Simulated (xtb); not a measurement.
**GFN1-xTB run of C4H5N (pyrrole)**

Wanted: an optimisation with harmonic vibrations of C4H5N (pyrrole). 

Program for the calculation: xtb 6.7.1.

**Measured values to compare with.**

From NIST CCCBDB, for the gas: dipole moment 1.84 D.

The session ends by setting its results against them.

## Step 1: The system as given

The species is C4H5N (10 atoms), typed as a singlet with charge 0. SMILES: `c1cc[nH]c1`. Geometry: relaxed at PBE0-D4/def2-TZVP. The run starts from this shape.

Bond lengths: C1–C2 1.417 Å, C2–C3 1.371 Å, C3–N4 1.363 Å, C1–C5 1.371 Å, N4–C5 1.363 Å, C1–H6 1.079 Å, C2–H7 1.079 Å, C3–H8 1.078 Å, N4–H9 1.003 Å, C5–H10 1.078 Å. Some angles: C1–C2–C3 107.3°, C2–C1–C5 107.3°, C2–C3–N4 107.7°, C3–N4–C5 110.0°, C1–C5–N4 107.7°, C1–C2–H7 126.9°, C3–C2–H7 125.7°, C2–C1–H6 126.9°, C5–C1–H6 125.7°, C2–C3–H8 131.0°.

## Step 2: An optimisation with harmonic vibrations at GFN1-xTB

Contents of .CHRG:

```
0
```

Contents of .UHF:

```
0
```

Contents of mol.xyz:

```xyz
10

C      0.38460     0.59410    -0.95640
C      0.75020    -0.72440    -0.58980
C      0.09030    -1.02230     0.57460
N     -0.65540     0.06610     0.91840
C     -0.48610     1.05630    -0.00340
H      0.72130     1.14340    -1.82140
H      1.42150    -1.38180    -1.11940
H      0.09240    -1.91430     1.17970
H     -1.24190     0.12900     1.72970
H     -0.99380     2.00260     0.09070
```

Run with:

```sh
xtb mol.xyz --gfn 1 --ohess vtight | tee xtb.out
```

Standard output:

```text
* xtb version 6.7.1
   ID    Z sym.   atoms
    1    6 C      1-3, 5
    2    7 N      4
    3    1 H      6-10

           -------------------------------------------------
          |                Calculation Setup                |
           -------------------------------------------------

          program call               : xtb mol.xyz --gfn 1 --ohess vtight
          coordinate file            : mol.xyz
          omp threads                :                     1

           -------------------------------------------------
          |                 G F N 1 - x T B                 |
           -------------------------------------------------

      * Hamiltonian:
        H0-scaling (s, p, d)           1.850000    2.250000    2.000000
        zeta-weighting                 0.000000
      * Dispersion:
        s8                             2.400000
        a1                             0.630000
        a2                             5.000000
        s9                             0.000000
      * Repulsion:
        kExp                           1.500000
        rExp                           1.000000
      * Coulomb:
        alpha                          2.000000
        third order                    atomic
        anisotropic                    false
      * Halogen bond correction:
        rad-scale                      1.300000
        damping                        0.440000

          ...................................................
          :                      SETUP                      :
          :.................................................:
          :  # basis functions                  30          :
          :  # atomic orbitals                  30          :
          :  # shells                           20          :
          :  # electrons                        26          :
          :  # halogen bonds                     0          :
          :  max. iterations                   250          :
          :  Hamiltonian                  GFN1-xTB          :
          :  restarted?                      false          :
          :  GBSA solvation                  false          :
          :  PC potential                    false          :
          :  electronic temp.          300.0000000     K    :
          :  accuracy                    1.0000000          :
          :  -> integral cutoff          0.2500000E+02      :
          :  -> integral neglect         0.1000000E-07      :
          :  -> SCF convergence          0.1000000E-05 Eh   :
          :  -> wf. convergence          0.2000000E-04 e    :
          :  Broyden damping             0.4000000          :
          :  net charge                          0          :
          :  unpaired electrons                  0          :
          ...................................................

 iter      E             dE          RMSdq      gap      omega  full diag
   1    -14.5202291 -0.145202E+02  0.943E+00    5.19       0.0  T
   2    -14.5529031 -0.326740E-01  0.555E+00    4.82       1.0  T
   3    -14.5507214  0.218169E-02  0.100E+00    4.94       1.0  T
[... 5 lines of this table left out ...]
   9    -14.5551145 -0.204103E-10  0.759E-06    4.86    4165.4  T

   *** convergence criteria satisfied after 9 iterations ***

         #    Occupation            Energy/Eh            Energy/eV
      -------------------------------------------------------------
         1        2.0000           -0.7917472             -21.5445
       ...           ...                  ...                  ...
         7        2.0000           -0.5222208             -14.2104
         8        2.0000           -0.5115472             -13.9199
         9        2.0000           -0.5102749             -13.8853
[... 8 lines of this table left out ...]
        18                         -0.0832675              -2.2658
       ...                                ...                  ...
        30                          0.7214178              19.6308
      -------------------------------------------------------------
                  HL-Gap            0.1784290 Eh            4.8553 eV
             Fermi-level           -0.3062274 Eh           -8.3329 eV

 SCC (total)                   0 d,  0 h,  0 min,  0.019 sec
 SCC setup                      ...        0 min,  0.000 sec (  1.099%)
 Dispersion                     ...        0 min,  0.000 sec (  0.488%)
 classical contributions        ...        0 min,  0.000 sec (  0.192%)
 integral evaluation            ...        0 min,  0.005 sec ( 24.441%)
 iterations                     ...        0 min,  0.004 sec ( 22.435%)
 molecular gradient             ...        0 min,  0.010 sec ( 49.385%)
 printout                       ...        0 min,  0.000 sec (  1.731%)

[... 3 lines left out ...]
         :: total energy             -14.326690818152 Eh    ::
[... 38 lines left out ...]
          :   energy convergence         0.1000000E-06 Eh   :
          :   grad. convergence          0.2000000E-03 Eh/α :
[... 26 lines left out ...]
 * total energy  :   -14.3266908 Eh     change       -0.6750156E-13 Eh
[... 16 lines left out ...]
 * total energy  :   -14.3267195 Eh     change       -0.2870430E-04 Eh
[... 17 lines left out ...]
 * total energy  :   -14.3267256 Eh     change       -0.6085495E-05 Eh
[... 16 lines left out ...]
 * total energy  :   -14.3267268 Eh     change       -0.1223068E-05 Eh
[... 14 lines left out ...]
 * total energy  :   -14.3267269 Eh     change       -0.3954527E-07 Eh
[... 4 lines left out ...]
   *** GEOMETRY OPTIMIZATION CONVERGED AFTER 5 ITERATIONS ***
[... 2 lines left out ...]
 total energy gain   :        -0.0000361 Eh       -0.0226 kcal/mol
[... 15 lines left out ...]
 final structure:
[... 35 lines left out ...]
          |                Final Singlepoint                |
[... 19 lines left out ...]
          :  -> SCF convergence          0.1000000E-05 Eh   :
          :  -> wf. convergence          0.2000000E-04 e    :
[... 10 lines left out ...]
   *** convergence criteria satisfied after 3 iterations ***
[... 28 lines left out ...]
         :: total energy             -14.326726870563 Eh    ::
[... 79 lines left out ...]
 dipole moment from electron density (au)
[... 3 lines left out ...]
           -------------------------------------------------
          |                Geometry Summary                 |
           -------------------------------------------------

      molecular mass/u    :       67.0893506
   center of mass at/Å    :       -0.0049866      -0.0037016       0.0186683
  moments of inertia/u·Å² :        0.5453359E+02   0.5555622E+02   0.1100898E+03
rotational constants/cm⁻¹ :        0.3091238E+00   0.3034338E+00   0.1531262E+00

 * 10 selected distances

     #   Z          #   Z                                           value/Å
Refinement of some symmetry elements was terminated before convergence was reached.
Some symmetry elements may remain unidentified.
Molecule has the following symmetry elements: (C2) 2*(sigma)
It seems to be the C2v point group
     1   6 C        2   6 C                                       1.4151406 (max)
     2   6 C        3   6 C                                       1.3702931
     3   6 C        4   7 N                                       1.3641764
     1   6 C        5   6 C                                       1.3702928
     4   7 N        5   6 C                                       1.3641764
     1   6 C        6   1 H                                       1.0781196
     2   6 C        7   1 H                                       1.0781195
     3   6 C        8   1 H                                       1.0783380
     4   7 N        9   1 H                                       1.0062979 (min)
     5   6 C       10   1 H                                       1.0783382

 * 4 distinct bonds (by element types)

   Z      Z             #   av. dist./Å        max./Å        min./Å
   1 H    6 C           4     1.0782288     1.0783382     1.0781195
   6 C    6 C           3     1.3852422     1.4151406     1.3702928
   1 H    7 N           1     1.0062979     1.0062979     1.0062979
   6 C    7 N           2     1.3641764     1.3641764     1.3641764

           -------------------------------------------------
          |               Frequency Printout                |
           -------------------------------------------------
 projected vibrational frequencies (cm⁻¹)
eigval :       -0.00    -0.00     0.00     0.00     0.00     0.00
eigval :      508.15   576.92   581.98   726.55   739.92   799.10
eigval :      821.32   843.98   844.64  1027.71  1056.30  1070.02
eigval :     1095.19  1195.20  1230.94  1400.97  1405.84  1450.69
eigval :     1554.36  3159.96  3163.19  3172.99  3182.99  3540.06
 reduced masses (amu)
   1: 10.11   2: 10.97   3: 10.27   4: 10.05   5: 11.21   6: 11.62   7:  7.62   8: 10.21
   9:  6.33  10:  3.18  11:  2.44  12:  2.91  13:  3.17  14: 11.04  15: 10.92  16:  3.63
  17:  2.99  18:  3.02  19:  2.12  20: 10.86  21:  3.77  22: 10.78  23: 11.35  24: 10.39
  25: 10.77  26:  1.81  27:  1.85  28:  1.95  29:  2.02  30:  1.90
 IR intensities (km·mol⁻¹)
   1:  1.22   2:  1.58   3:  2.76   4:  0.59   5:  0.61   6:  0.57   7: 93.31   8:  0.00
   9: 30.92  10:  0.00  11: 30.51  12: 10.12  13:  0.00  14:  0.13  15:  0.46  16: 34.29
  17: 36.12  18:  3.09  19: 13.81  20: 13.03  21: 11.60  22:  0.00  23:  2.41  24: 41.20
  25:  0.00  26:  0.24  27:  5.12  28: 16.92  29:  3.31  30: 21.91
 Raman intensities (Ä⁴*amu⁻¹)
   1:  0.00   2:  0.00   3:  0.00   4:  0.00   5:  0.00   6:  0.00   7:  0.00   8:  0.00
   9:  0.00  10:  0.00  11:  0.00  12:  0.00  13:  0.00  14:  0.00  15:  0.00  16:  0.00
  17:  0.00  18:  0.00  19:  0.00  20:  0.00  21:  0.00  22:  0.00  23:  0.00  24:  0.00
  25:  0.00  26:  0.00  27:  0.00  28:  0.00  29:  0.00  30:  0.00
 output can be read by thermo (or use thermo option).
 writing <g98.out> molden fake output.
 recommended (thermochemical) frequency scaling factor: 1.0
           -------------------------------------------------
          |             Thermodynamic Functions             |
           -------------------------------------------------

c2v symmetry found (for desy threshold:  0.10E+00) used in thermo

          ...................................................
          :                      SETUP                      :
          :.................................................:
          :  # frequencies                          24      :
          :  # imaginary freq.                       0      :
          :  linear?                             false      :
          :  only rotor calc.                    false      :
          :  symmetry                              c2v      :
          :  rotational number                       2      :
          :  scaling factor                  1.0000000      :
          :  rotor cutoff                   50.0000000 cm⁻¹ :
          :  imag. cutoff                  -20.0000000 cm⁻¹ :
          :.................................................:

    mode    ω/cm⁻¹     T·S(HO)/kcal·mol⁻¹    T·S(FR)/kcal·mol⁻¹   T·S(vib)
   ------------------------------------------------------------------------
   ------------------------------------------------------------------------

   temp. (K)  partition function   enthalpy   heat capacity  entropy
                                   cal/mol     cal/K/mol   cal/K/mol   J/K/mol
 298.15  VIB   1.47                  764.536      9.359      3.326
         ROT  0.221E+05              888.752      2.981     22.856
         INT  0.324E+05             1653.288     12.340     26.183
         TR   0.532E+27             1481.254      4.968     38.511
         TOT                        3134.5423    17.3082    64.6935   270.6778

       T/K    H(0)-H(T)+PV         H(T)/Eh          T*S/Eh         G(T)/Eh
   ------------------------------------------------------------------------
    298.15    0.499521E-02    0.850705E-01    0.307380E-01    0.543325E-01
   ------------------------------------------------------------------------

         :::::::::::::::::::::::::::::::::::::::::::::::::::::
         ::                  THERMODYNAMIC                  ::
         :::::::::::::::::::::::::::::::::::::::::::::::::::::
         :: total free energy         -14.272394399313 Eh   ::
         ::.................................................::
         :: total energy              -14.326726870563 Eh   ::
         :: zero point energy           0.080075249421 Eh   ::
         :: G(RRHO) w/o ZPVE           -0.025742778170 Eh   ::
         :: G(RRHO) contrib.            0.054332471251 Eh   ::
         :::::::::::::::::::::::::::::::::::::::::::::::::::::

optimized geometry written to: xtbopt.xyz

           -------------------------------------------------
          | TOTAL ENERGY              -14.326726870563 Eh   |
          | TOTAL ENTHALPY            -14.241656410068 Eh   |
          | TOTAL FREE ENERGY         -14.272394399313 Eh   |
          | GRADIENT NORM               0.000043543293 Eh/α |
          | HOMO-LUMO GAP               4.853487920121 eV   |
           -------------------------------------------------

------------------------------------------------------------------------
------------------------------------------------------------------------
 total:
 * wall-time:     0 d,  0 h,  0 min,  1.195 sec
 *  cpu-time:     0 d,  0 h,  0 min,  1.176 sec
 * ratio c/w:     0.984 speedup
 SCF:
 * wall-time:     0 d,  0 h,  0 min,  0.020 sec
 *  cpu-time:     0 d,  0 h,  0 min,  0.019 sec
 * ratio c/w:     0.998 speedup
 ANC optimizer:
 * wall-time:     0 d,  0 h,  0 min,  0.106 sec
 *  cpu-time:     0 d,  0 h,  0 min,  0.103 sec
 * ratio c/w:     0.974 speedup
 analytical hessian:
 * wall-time:     0 d,  0 h,  0 min,  1.048 sec
 *  cpu-time:     0 d,  0 h,  0 min,  1.032 sec
 * ratio c/w:     0.985 speedup
```

Standard error:

```text
normal termination of xtb
```

It also wrote vibspectrum:

```text
$vibrational spectrum
#  mode     symmetry     wave number   IR intensity    selection rules
#                         cm**(-1)      (km*mol⁻¹)        IR
     1                      -0.00         0.00000          -
     2                      -0.00         0.00000          -
     3                       0.00         0.00000          -
     4                       0.00         0.00000          -
     5                       0.00         0.00000          -
     6                       0.00         0.00000          -
     7        a            508.15        93.31300         YES
     8        a            576.92         0.00000         NO
     9        a            581.98        30.92244         YES
    10        a            726.55         0.00001         NO
    11        a            739.92        30.50591         YES
    12        a            799.10        10.12470         YES
    13        a            821.32         0.00001         NO
    14        a            843.98         0.12572         YES
    15        a            844.64         0.45928         YES
    16        a           1027.71        34.28604         YES
    17        a           1056.30        36.12170         YES
    18        a           1070.02         3.08876         YES
    19        a           1095.19        13.81384         YES
    20        a           1195.20        13.02551         YES
    21        a           1230.94        11.59883         YES
    22        a           1400.97         0.00034         NO
    23        a           1405.84         2.41476         YES
    24        a           1450.69        41.19754         YES
    25        a           1554.36         0.00000         NO
    26        a           3159.96         0.23789         YES
    27        a           3163.19         5.12484         YES
    28        a           3172.99        16.91563         YES
    29        a           3182.99         3.30978         YES
    30        a           3540.06        21.91290         YES
$end
```

It also wrote xtbopt.xyz:

```text
10
 energy: -14.326726870563 gnorm: 0.000043567044 xtb: 6.7.1
C            0.38416431139095        0.59357877921391       -0.95531921092341
C            0.74932515541330       -0.72369463589845       -0.58916240984976
C            0.09018527178701       -1.02201067791061        0.57455794148145
N           -0.65648448594592        0.06620413860620        0.91988324876627
C           -0.48611882597069        1.05604193478543       -0.00324925524551
H            0.72733727584644        1.13337391571048       -1.82318738514136
H            1.42200020509808       -1.37252326201177       -1.12662968529855
H            0.09185314023259       -1.91400380772736        1.18049360436526
H           -1.24486753472549        0.12933520425521        1.73379667925472
H           -0.99429477230897        2.00239798057951        0.09151627205254
```

Run time: 1.3 s. Hardware: 1 thread of AMD EPYC 7R43 (Zen 3), shared host.

## Step 3: What came out

At GFN1-xTB:

| quantity | value |
| --- | --- |
| total energy at the end | -14.32673 Eh |
| dipole moment | 2.53 D |
| HOMO energy | -10.76 eV |
| LUMO energy | -5.91 eV |
| HOMO–LUMO gap | 4.85 eV |
| dispersion energy | -8.25 kJ/mol |
| lowest harmonic wavenumber | 508 cm⁻¹ |
| highest harmonic wavenumber | 3540 cm⁻¹ |
| zero-point energy | 210.2 kJ/mol |

**Reading.** At the final geometry: Bond lengths: C1–C2 1.415 Å, C2–C3 1.370 Å, C3–N4 1.364 Å, C1–C5 1.370 Å, N4–C5 1.364 Å, C1–H6 1.078 Å, C2–H7 1.078 Å, C3–H8 1.078 Å, N4–H9 1.006 Å, C5–H10 1.078 Å. Some angles: C1–C2–C3 107.4°, C2–C1–C5 107.4°, C2–C3–N4 107.7°, C3–N4–C5 109.8°, C1–C5–N4 107.7°, C1–C2–H7 126.3°, C3–C2–H7 126.3°, C2–C1–H6 126.3°, C5–C1–H6 126.3°, C2–C3–H8 131.0°. All 24 modes are real, so the shape is a minimum at this level. Experiment gives 1.84 D for the dipole moment (NIST CCCBDB), so the computed value is 0.69 D (37 %) too high.
